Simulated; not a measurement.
# AlNaH (doublet): PBE, r2SCAN, PBE0, B3LYP over a scan of the angle Na2–Al1–H3, cc-pVDZ, part 2 of 3

Gaussian basis; cc-pVDZ, all electrons in the functionals.

## (16) r2SCAN, 157.8°

File in.yaml:

```yaml
crystal:
  periodic: [false, false, false]
  atoms:
    - {symbol: Al, position_ang: [0.000000, -0.081043, 0.521510]}
    - {symbol: Na, position_ang: [0.000000, -0.811627, -2.363145]}
    - {symbol: H, position_ang: [0.000000, 0.892670, 1.841634]}
basis:
  gaussian: {orbitals: cc-pVDZ}
magnetization: {spin_polarized: true, initial_magnetization: 1}
hamiltonian: {xc: {name: r2SCAN}}
output: {forces: true}
```

The run is started by

```sh
> dft run in.yaml --threads 1 --pin off --events-out ev --progress --plain --max-ram 2393MiB
```

The log of the run:

```text
Functional definition: r2SCAN
  name "r2SCAN"
  cite "Furness, Kaplan, Ning, Perdew & Sun, J. Phys. Chem. Lett. 11, 8208 (2020) doi:10.1021/acs.jpclett.0c02405"
  cite "Furness, Kaplan, Ning, Perdew & Sun, J. Phys. Chem. Lett. 11, 9248 (2020) doi:10.1021/acs.jpclett.0c03077"
  parent r2scan
  parameter k0 = 0.174
  parameter k1 = 0.065
  parameter a1 = 4.9479
  exchange = r2scan_x(k0 = k0, k1 = k1, a1 = a1)
  correlation = r2scan_c
391 factors; integrals over basis functions are off by at most 1.1e-3 eV
mean field evaluation 1: about -11024.9293 eV, gradient 8.2e0 eV
mean field evaluation 2: about -11023.8146 eV, gradient 1.1e1 eV
mean field evaluation 4: about -11026.0540 eV, gradient 9.4e-1 eV
mean field evaluation 8: about -11026.0674 eV, gradient 3.7e-2 eV
mean field evaluation 16: about -11026.0674 eV, gradient 3.9e-4 eV
mean field evaluation 32: about -11025.8676 eV, gradient 1.5e-6 eV
mean field evaluation 64: about -11025.6343 eV, gradient 9.2e-1 eV
mean field -11026.06744669 eV, -405.2005049289 hartree, gradient 7.1e-6 eV, S^2 0.762662; 9 other end points of the search recorded, 0 dependent functions left out
the calculation of the forces begins
reference -11026.06748265 eV, -405.2005062505 hartree; 13, 12 occupied and 28, 29 virtual orbitals, 391 factors
Total energy: -11026.06748265 eV, -405.2005062505 hartree
Atom 0 at     0.000000    -0.081043     0.521510 Å, force     0.000000    -0.317588     0.052723 eV/Å
Atom 1 at     0.000000    -0.811627    -2.363145 Å, force    -0.000000     0.149994     0.093937 eV/Å
Atom 2 at     0.000000     0.892670     1.841634 Å, force    -0.000000     0.167595    -0.146660 eV/Å
Dipole moment:    -0.000000    -0.513563    -0.953009 e Å
```

Wall time 14 s (1 thread of Arm Neoverse V1, shared host).

From the report: ⟨S²⟩ of the determinant 0.763 (pure doublet: 0.75).

From 123.3°: +2.6 kcal/mol.

## (17) r2SCAN, 180.0°

File in.yaml:

```yaml
crystal:
  periodic: [false, false, false]
  atoms:
    - {symbol: Al, position_ang: [0.000000, 0.000000, -0.445118]}
    - {symbol: Na, position_ang: [0.000000, 0.000000, 2.530615]}
    - {symbol: H, position_ang: [0.000000, 0.000000, -2.085498]}
basis:
  gaussian: {orbitals: cc-pVDZ}
magnetization: {spin_polarized: true, initial_magnetization: 1}
hamiltonian: {xc: {name: r2SCAN}}
output: {forces: true}
```

Launched as before.

The log of the run:

```text
Functional definition: r2SCAN
  name "r2SCAN"
  cite "Furness, Kaplan, Ning, Perdew & Sun, J. Phys. Chem. Lett. 11, 8208 (2020) doi:10.1021/acs.jpclett.0c02405"
  cite "Furness, Kaplan, Ning, Perdew & Sun, J. Phys. Chem. Lett. 11, 9248 (2020) doi:10.1021/acs.jpclett.0c03077"
  parent r2scan
  parameter k0 = 0.174
  parameter k1 = 0.065
  parameter a1 = 4.9479
  exchange = r2scan_x(k0 = k0, k1 = k1, a1 = a1)
  correlation = r2scan_c
391 factors; integrals over basis functions are off by at most 9.8e-4 eV
mean field evaluation 1: about -11024.8483 eV, gradient 8.2e0 eV
mean field evaluation 2: about -11022.7595 eV, gradient 1.1e1 eV
mean field evaluation 4: about -11025.9043 eV, gradient 8.6e-1 eV
mean field evaluation 8: about -11025.9234 eV, gradient 2.1e-2 eV
mean field evaluation 16: about -11025.9234 eV, gradient 1.1e-4 eV
mean field evaluation 32: about -11025.9234 eV, gradient 1.4e-6 eV
mean field evaluation 64: about -11024.8901 eV, gradient 4.1e0 eV
mean field -11025.92342796 eV, -405.1952123382 hartree, gradient 5.6e-6 eV, S^2 0.760730; 7 other end points of the search recorded, 0 dependent functions left out
the calculation of the forces begins
reference -11025.92347089 eV, -405.1952139160 hartree; 13, 12 occupied and 28, 29 virtual orbitals, 391 factors
Total energy: -11025.92347089 eV, -405.1952139160 hartree
Atom 0 at     0.000000     0.000000    -0.445118 Å, force     0.000000    -0.000000     0.322798 eV/Å
Atom 1 at     0.000000     0.000000     2.530615 Å, force    -0.000000     0.000000    -0.457800 eV/Å
Atom 2 at     0.000000     0.000000    -2.085498 Å, force    -0.000000     0.000000     0.135002 eV/Å
Dipole moment:    -0.000000     0.000000     1.628373 e Å
```

It took 14 s on 1 thread of Arm Neoverse V1, shared host.

From the report: ⟨S²⟩ of the determinant 0.761 (pure doublet: 0.75).

From 123.3°: +5.9 kcal/mol.

## (18) PBE0, 67.7°

File in.yaml:

```yaml
crystal:
  periodic: [false, false, false]
  atoms:
    - {symbol: Al, position_ang: [0.000000, -0.719968, 1.147409]}
    - {symbol: Na, position_ang: [0.000000, 0.805421, -1.407620]}
    - {symbol: H, position_ang: [0.000000, 0.902234, 1.390943]}
basis:
  gaussian: {orbitals: cc-pVDZ}
magnetization: {spin_polarized: true, initial_magnetization: 1}
hamiltonian: {xc: {name: PBE0}}
output: {forces: true, orbitals: {seedname: orbitals}}
```

The command is unchanged.

The log of the run:

```text
Functional definition: PBE0
  name "PBE0"
  cite "Adamo & Barone, J. Chem. Phys. 110, 6158 (1999) doi:10.1063/1.478522"
  cite "Perdew, Burke & Ernzerhof, Phys. Rev. Lett. 77, 3865 (1996) doi:10.1103/PhysRevLett.77.3865"
  parent pbe
  parameter a = 0.25
  parameter kappa = 0.804
  parameter beta = 0.06672455060314922
  exchange = (1 - a)*pbe_x(kappa = kappa, mu = beta*pi^2/3) + a*exact_x
  correlation = pbe_c(beta = beta)
391 factors; integrals over basis functions are off by at most 9.6e-4 eV
mean field evaluation 1: about -11021.0653 eV, gradient 7.4e0 eV
mean field evaluation 2: about -11021.5717 eV, gradient 4.3e0 eV
mean field evaluation 4: about -11021.8280 eV, gradient 5.0e-1 eV
mean field evaluation 8: about -11021.8498 eV, gradient 5.4e-2 eV
mean field evaluation 16: about -11021.8500 eV, gradient 2.4e-4 eV
mean field evaluation 32: about -11021.2480 eV, gradient 2.5e0 eV
mean field -11021.84996440 eV, -405.0455153134 hartree, gradient 3.6e-5 eV, S^2 0.760026; 4 other end points of the search recorded, 0 dependent functions left out
the calculation of the forces begins
reference -11021.85000007 eV, -405.0455166244 hartree; 13, 12 occupied and 28, 29 virtual orbitals, 391 factors
Total energy: -11021.85000007 eV, -405.0455166244 hartree
Atom 0 at     0.000000    -0.719968     1.147409 Å, force     0.000000    -0.750456    -0.056468 eV/Å
Atom 1 at     0.000000     0.805421    -1.407620 Å, force    -0.000000     0.032331    -0.006959 eV/Å
Atom 2 at     0.000000     0.902234     1.390943 Å, force    -0.000000     0.718124     0.063427 eV/Å
Dipole moment:    -0.000000     0.595235    -0.716595 e Å
```

Wall time 3.7 s (1 thread of Arm Neoverse V1, shared host).

From the report: ⟨S²⟩ of the determinant 0.760 (pure doublet: 0.75).

## (19) PBE0, 91.1°

File in.yaml:

```yaml
crystal:
  periodic: [false, false, false]
  atoms:
    - {symbol: Al, position_ang: [0.000000, -0.470376, 1.256561]}
    - {symbol: Na, position_ang: [0.000000, 0.505192, -1.554711]}
    - {symbol: H, position_ang: [0.000000, 1.068735, 1.823997]}
basis:
  gaussian: {orbitals: cc-pVDZ}
magnetization: {spin_polarized: true, initial_magnetization: 1}
hamiltonian: {xc: {name: PBE0}}
output: {orbitals: {seedname: orbitals}}
```

The command is unchanged.

The log of the run (excerpt; [...] marks lines left out):

```text
Functional definition: PBE0
  name "PBE0"
  cite "Adamo & Barone, J. Chem. Phys. 110, 6158 (1999) doi:10.1063/1.478522"
  cite "Perdew, Burke & Ernzerhof, Phys. Rev. Lett. 77, 3865 (1996) doi:10.1103/PhysRevLett.77.3865"
  parent pbe
[...]
391 factors; integrals over basis functions are off by at most 9.8e-4 eV
[...]
mean field -11021.89778847 eV, -405.0472728157 hartree, gradient 4.8e-5 eV, S^2 0.766266; 2 other end points of the search recorded, 0 dependent functions left out
reference -11021.89782493 eV, -405.0472741556 hartree; 13, 12 occupied and 28, 29 virtual orbitals, 391 factors
Total energy: -11021.89782493 eV, -405.0472741556 hartree
```

It took 2.8 s on 1 thread of Arm Neoverse V1, shared host.

From the report: ⟨S²⟩ of the determinant 0.766 (pure doublet: 0.75).

## (20) PBE0, 106.3°

File in.yaml:

```yaml
crystal:
  periodic: [false, false, false]
  atoms:
    - {symbol: Al, position_ang: [0.000000, -0.297088, 1.299684]}
    - {symbol: Na, position_ang: [0.000000, 0.298101, -1.615918]}
    - {symbol: H, position_ang: [0.000000, 1.153456, 2.065693]}
basis:
  gaussian: {orbitals: cc-pVDZ}
magnetization: {spin_polarized: true, initial_magnetization: 1}
hamiltonian: {xc: {name: PBE0}}
output: {orbitals: {seedname: orbitals}}
```

Launched as before.

The log of the run (excerpt; [...] marks lines left out):

```text
Functional definition: PBE0
  name "PBE0"
  cite "Adamo & Barone, J. Chem. Phys. 110, 6158 (1999) doi:10.1063/1.478522"
  cite "Perdew, Burke & Ernzerhof, Phys. Rev. Lett. 77, 3865 (1996) doi:10.1103/PhysRevLett.77.3865"
  parent pbe
[...]
391 factors; integrals over basis functions are off by at most 1.1e-3 eV
[...]
mean field -11021.95977017 eV, -405.0495506012 hartree, gradient 2.7e-5 eV, S^2 0.765964; 2 other end points of the search recorded, 0 dependent functions left out
reference -11021.95980672 eV, -405.0495519442 hartree; 13, 12 occupied and 28, 29 virtual orbitals, 391 factors
Total energy: -11021.95980672 eV, -405.0495519442 hartree
```

Run time: 3.1 s. Hardware: 1 thread of Arm Neoverse V1, shared host.

From the report: ⟨S²⟩ of the determinant 0.766 (pure doublet: 0.75).

## (21) PBE0, 122.5°

File in.yaml:

```yaml
crystal:
  periodic: [false, false, false]
  atoms:
    - {symbol: Al, position_ang: [0.000000, -0.106729, 1.320496]}
    - {symbol: Na, position_ang: [0.000000, 0.071710, -1.649881]}
    - {symbol: H, position_ang: [0.000000, 1.221412, 2.283246]}
basis:
  gaussian: {orbitals: cc-pVDZ}
magnetization: {spin_polarized: true, initial_magnetization: 1}
hamiltonian: {xc: {name: PBE0}}
output: {forces: true, orbitals: {seedname: orbitals}}
```

The command is unchanged.

The log of the run:

```text
Functional definition: PBE0
  name "PBE0"
  cite "Adamo & Barone, J. Chem. Phys. 110, 6158 (1999) doi:10.1063/1.478522"
  cite "Perdew, Burke & Ernzerhof, Phys. Rev. Lett. 77, 3865 (1996) doi:10.1103/PhysRevLett.77.3865"
  parent pbe
  parameter a = 0.25
  parameter kappa = 0.804
  parameter beta = 0.06672455060314922
  exchange = (1 - a)*pbe_x(kappa = kappa, mu = beta*pi^2/3) + a*exact_x
  correlation = pbe_c(beta = beta)
391 factors; integrals over basis functions are off by at most 1.1e-3 eV
mean field evaluation 1: about -11021.1812 eV, gradient 7.2e0 eV
mean field evaluation 2: about -11021.5106 eV, gradient 5.1e0 eV
mean field evaluation 4: about -11021.9627 eV, gradient 7.0e-1 eV
mean field evaluation 8: about -11021.9904 eV, gradient 8.5e-2 eV
mean field evaluation 16: about -11021.9908 eV, gradient 6.8e-4 eV
mean field evaluation 32: about -11021.9908 eV, gradient 2.0e-5 eV
mean field -11021.99081066 eV, -405.0506913182 hartree, gradient 2.0e-5 eV, S^2 0.764403; 2 other end points of the search recorded, 0 dependent functions left out
the calculation of the forces begins
reference -11021.99084716 eV, -405.0506926592 hartree; 13, 12 occupied and 28, 29 virtual orbitals, 391 factors
Total energy: -11021.99084716 eV, -405.0506926592 hartree
Atom 0 at     0.000000    -0.106729     1.320496 Å, force    -0.000000    -0.101779    -0.075523 eV/Å
Atom 1 at     0.000000     0.071710    -1.649881 Å, force     0.000000    -0.003834    -0.011100 eV/Å
Atom 2 at     0.000000     1.221412     2.283246 Å, force     0.000000     0.105614     0.086623 eV/Å
Dipole moment:     0.000000    -0.131858    -0.974350 e Å
```

Wall time 3.2 s (1 thread of Arm Neoverse V1, shared host).

From the report: ⟨S²⟩ of the determinant 0.764 (pure doublet: 0.75).

## (22) PBE0, 123.3°

File in.yaml:

```yaml
crystal:
  periodic: [false, false, false]
  atoms:
    - {symbol: Al, position_ang: [0.000000, -0.097406, 1.320837]}
    - {symbol: Na, position_ang: [0.000000, 0.060650, -1.650695]}
    - {symbol: H, position_ang: [0.000000, 1.224099, 2.292676]}
basis:
  gaussian: {orbitals: cc-pVDZ}
magnetization: {spin_polarized: true, initial_magnetization: 1}
hamiltonian: {xc: {name: PBE0}}
output: {forces: true, orbitals: {seedname: orbitals}}
```

Same command.

The log of the run:

```text
Functional definition: PBE0
  name "PBE0"
  cite "Adamo & Barone, J. Chem. Phys. 110, 6158 (1999) doi:10.1063/1.478522"
  cite "Perdew, Burke & Ernzerhof, Phys. Rev. Lett. 77, 3865 (1996) doi:10.1103/PhysRevLett.77.3865"
  parent pbe
  parameter a = 0.25
  parameter kappa = 0.804
  parameter beta = 0.06672455060314922
  exchange = (1 - a)*pbe_x(kappa = kappa, mu = beta*pi^2/3) + a*exact_x
  correlation = pbe_c(beta = beta)
391 factors; integrals over basis functions are off by at most 1.1e-3 eV
mean field evaluation 1: about -11021.1810 eV, gradient 7.2e0 eV
mean field evaluation 2: about -11021.5070 eV, gradient 5.1e0 eV
mean field evaluation 4: about -11021.9627 eV, gradient 7.1e-1 eV
mean field evaluation 8: about -11021.9905 eV, gradient 8.5e-2 eV
mean field evaluation 16: about -11021.9909 eV, gradient 6.5e-4 eV
mean field evaluation 32: about -11021.9909 eV, gradient 2.0e-5 eV
mean field -11021.99092465 eV, -405.0506955072 hartree, gradient 2.0e-5 eV, S^2 0.764315; 2 other end points of the search recorded, 0 dependent functions left out
the calculation of the forces begins
reference -11021.99096114 eV, -405.0506968480 hartree; 13, 12 occupied and 28, 29 virtual orbitals, 391 factors
Total energy: -11021.99096114 eV, -405.0506968480 hartree
Atom 0 at     0.000000    -0.097406     1.320837 Å, force    -0.000000    -0.105150    -0.071912 eV/Å
Atom 1 at     0.000000     0.060650    -1.650695 Å, force     0.000000    -0.000645    -0.008335 eV/Å
Atom 2 at     0.000000     1.224099     2.292676 Å, force     0.000000     0.105795     0.080247 eV/Å
Dipole moment:    -0.000000    -0.141151    -0.973873 e Å
```

Wall time 3.4 s (1 thread of Arm Neoverse V1, shared host).

From the report: ⟨S²⟩ of the determinant 0.764 (pure doublet: 0.75).

## (23) PBE0, 136.7°

File in.yaml:

```yaml
crystal:
  periodic: [false, false, false]
  atoms:
    - {symbol: Al, position_ang: [0.000000, -0.336296, 0.616709]}
    - {symbol: Na, position_ang: [0.000000, -0.526368, -2.352947]}
    - {symbol: H, position_ang: [0.000000, 0.862664, 1.736237]}
basis:
  gaussian: {orbitals: cc-pVDZ}
magnetization: {spin_polarized: true, initial_magnetization: 1}
hamiltonian: {xc: {name: PBE0}}
output: {orbitals: {seedname: orbitals}}
```

The command is unchanged.

The log of the run (excerpt; [...] marks lines left out):

```text
Functional definition: PBE0
  name "PBE0"
  cite "Adamo & Barone, J. Chem. Phys. 110, 6158 (1999) doi:10.1063/1.478522"
  cite "Perdew, Burke & Ernzerhof, Phys. Rev. Lett. 77, 3865 (1996) doi:10.1103/PhysRevLett.77.3865"
  parent pbe
[...]
391 factors; integrals over basis functions are off by at most 1.2e-3 eV
[...]
mean field -11021.97108226 eV, -405.0499663128 hartree, gradient 2.0e-5 eV, S^2 0.762729; 4 other end points of the search recorded, 0 dependent functions left out
reference -11021.97111875 eV, -405.0499676538 hartree; 13, 12 occupied and 28, 29 virtual orbitals, 391 factors
Total energy: -11021.97111875 eV, -405.0499676538 hartree
```

Wall time 3.2 s (1 thread of Arm Neoverse V1, shared host).

From the report: ⟨S²⟩ of the determinant 0.763 (pure doublet: 0.75).

From 123.3°: +0.5 kcal/mol.

Orbitals, density, ELF and potential are computed afterwards from the orbital file.

Frontier orbitals at PBE0/cc-pVDZ (alpha spin), with the share of their density that lies nearest to each atom:

```
orbital  energy (eV)                      lies on
   HOMO        -3.58   Al1 49 %; Na2 42 %; H3 9 %
   LUMO        -1.62  Al1 68 %; Na2 19 %; H3 13 %
```

ELF in a plane through or near 3 of the atoms.

Ten even steps from ' ' (0.00) to '@' (1.00):
```
                      ..--==******++::                  
                    ::--**##%%%%%%##++::                
                  ..==++%%%%@@@@@@%%##--..              
                ..==**%%@@@@@@@@@@@@##--..              
              ..::++##%%@@@@@@@@@@%%**--..              
                ..++%%@@@@@@##++**##**--..              
    ....          --%%@@@@**......--++--::..            
  ..::            ..%%@@%%::==**--..++**++--..          
  ::::    ..++##++  ==@@**..##++++  %%@@@@%%**..        
  --::    ==####%%::::%%%%..**##::--@@@@@@@@@@--        
..==--    ++%%==##==..%%@@==..::..**@@@@@@@@@@++..      
..==--    ==####%%::..##@@##::..**@@@@@@@@@@@@++        
  --==      --++--  ::##@@%%====##@@@@@@@@@@@@==        
  --++::            ++%%%%##----++%%@@@@@@@@%%..        
  ::====::        ::##%%##**::..--**@@@@@@%%++          
  ..::++++::..::--**%%%%##++......::++####==..          
    ..--++******##%%%%%%**==..      ::::::..            
      ..::==++**####****==::                            
          ..::----==----..                              
              ........                                  
```
The map spans 10.0 Å across and 6.2 Å up, centred on the molecule. Atoms in the plane (x, y in Å): Al1 (0.5, 0.5), Na2 (-2.4, -0.2), H3 (1.9, -0.3).

log10 of the density (e/Å³) in the same plane.

Ten even steps from ' ' (-4.0) to '@' (1.7):
```
          ........::::::::--------::::::....            
          ......::::::----------------::::....          
        ......::::::------========------::::..          
  ........::::::------======++++======----::....        
  ....::::::::------====++++++++++++==----::::..        
......::::::------======++++++++++++====----::....      
..::::::::----========++++++******++++====--::::..      
..::::::--====++====++++++**%%%%##**++++==----::..      
::::::----++**####++++++++**@@@@%%****++++==--::::      
::::----==**##%%%%**++++++**%%@@##******++==--::::..    
::::----==**%%@@%%**++++++++********##****++==--::..    
::::----==**%%@@%%**++++++++++++++**##****====::::..    
::::------++******++======++++++++++**++++==--::::      
::::::----====++++================++++++====--::..      
..::::--------============================--::::..      
..::::::----------------------------------::::....      
..::::::::----------------------------::::::....        
......::::::::::--------::::::::::::::::....            
........::::::::::::::::::::::::..........              
  ........::::::::::::::::..........                    
```
The map spans 10.0 Å across and 6.2 Å up, centred on the molecule. Atoms in the plane (x, y in Å): Al1 (0.5, 0.5), Na2 (-2.4, -0.2), H3 (1.9, -0.3).

On the surface of density 0.002 e/bohr³ the electrostatic potential runs from -1.19 to 4.52 V.

The spin density lies nearest to Al1 53 %; Na2 37 %; H3 9 %.

## (24) PBE0, 157.8°

File in.yaml:

```yaml
crystal:
  periodic: [false, false, false]
  atoms:
    - {symbol: Al, position_ang: [0.000000, -0.081043, 0.521510]}
    - {symbol: Na, position_ang: [0.000000, -0.811627, -2.363145]}
    - {symbol: H, position_ang: [0.000000, 0.892670, 1.841634]}
basis:
  gaussian: {orbitals: cc-pVDZ}
magnetization: {spin_polarized: true, initial_magnetization: 1}
hamiltonian: {xc: {name: PBE0}}
output: {forces: true, orbitals: {seedname: orbitals}}
```

The command is unchanged.

The log of the run:

```text
Functional definition: PBE0
  name "PBE0"
  cite "Adamo & Barone, J. Chem. Phys. 110, 6158 (1999) doi:10.1063/1.478522"
  cite "Perdew, Burke & Ernzerhof, Phys. Rev. Lett. 77, 3865 (1996) doi:10.1103/PhysRevLett.77.3865"
  parent pbe
  parameter a = 0.25
  parameter kappa = 0.804
  parameter beta = 0.06672455060314922
  exchange = (1 - a)*pbe_x(kappa = kappa, mu = beta*pi^2/3) + a*exact_x
  correlation = pbe_c(beta = beta)
391 factors; integrals over basis functions are off by at most 1.1e-3 eV
mean field evaluation 1: about -11020.9797 eV, gradient 7.3e0 eV
mean field evaluation 2: about -11021.0632 eV, gradient 6.4e0 eV
mean field evaluation 4: about -11021.8190 eV, gradient 9.3e-1 eV
mean field evaluation 8: about -11021.8591 eV, gradient 1.3e-1 eV
mean field evaluation 16: about -11021.8604 eV, gradient 1.4e-3 eV
mean field evaluation 32: about -11021.5270 eV, gradient 1.9e0 eV
mean field evaluation 64: about -11021.7884 eV, gradient 3.9e-1 eV
mean field -11021.86035695 eV, -405.0458972326 hartree, gradient 2.3e-6 eV, S^2 0.759880; 8 other end points of the search recorded, 0 dependent functions left out
the calculation of the forces begins
reference -11021.86039426 eV, -405.0458986038 hartree; 13, 12 occupied and 28, 29 virtual orbitals, 391 factors
Total energy: -11021.86039426 eV, -405.0458986038 hartree
Atom 0 at     0.000000    -0.081043     0.521510 Å, force     0.000000    -0.380862     0.044170 eV/Å
Atom 1 at     0.000000    -0.811627    -2.363145 Å, force    -0.000000     0.168016     0.094277 eV/Å
Atom 2 at     0.000000     0.892670     1.841634 Å, force    -0.000000     0.212846    -0.138447 eV/Å
Dipole moment:    -0.000000    -0.496466    -0.884077 e Å
```

Wall time 8.5 s (1 thread of Arm Neoverse V1, shared host).

From the report: ⟨S²⟩ of the determinant 0.760 (pure doublet: 0.75).

From 123.3°: +3.0 kcal/mol.

(Continued in part 3 of 3.)
